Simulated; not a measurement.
System: cuprite Ag2O. Method: r²SCAN (PAW).

Run with plane-wave cutoff 560 eV, 8×8×8 k mesh, Fermi–Dirac smearing 0.01 eV, no spin polarisation, scalar-relativistic PAW data made under PBE.

Response to compression and expansion:

| V (Å³/atom) | P (GPa) | direct gap at Γ (eV) |
|---|---|---|
| 16.863 | 5.98 | 0.338 |
| 17.222 | 3.74 | 0.303 |
| 17.580 | 1.75 | 0.270 |
| 17.939 | -0.01 | 0.240 |
| 18.298 | -1.57 | 0.213 |
| 18.657 | -2.94 | 0.188 |
| 19.016 | -4.16 | 0.165 |

A straight line through the gaps at Γ against ln V gives a volume deformation potential dE_g(Γ)/d ln V of -1.4 eV: the gap at Γ widens under compression.

Measured, for comparison: band gap 1.2 eV (temperature not stated, not corrected to a static lattice, photoconductivity; as tabulated in He and Franchini (2017), arXiv:1706.08159).

Spin–orbit coupling is not included.

The program is an electronic-structure code.
